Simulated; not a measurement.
Task: KTaO$_{3}$ (cubic perovskite, space group No. 221) is relaxed with the unnamed program at the r²SCAN level (PAW). What lattice parameters of the conventional cell result?

Result: a = 3.990 Å.

Task: Is it a metal or does it have a gap at this level?

Result: A gap of 2.63 eV, indirect.

Measured, for comparison: gap (eV) 3.64 [indirect; temperature not stated; as given in Burak Himmetoglu, Anderson Janotti, Journal of Physics Condensed Matter (2016), arXiv:1601.06205] against 2.63. The calculation is for a static lattice.

Space group Pm-3m (cubic perovskite). The r²SCAN relaxation kept the symmetry of its start; phonons on a q-mesh show weakly imaginary modes. The run is not spin-polarised. Spin–orbit coupling is left out.

Potentials: the later of the program's two PAW sets.
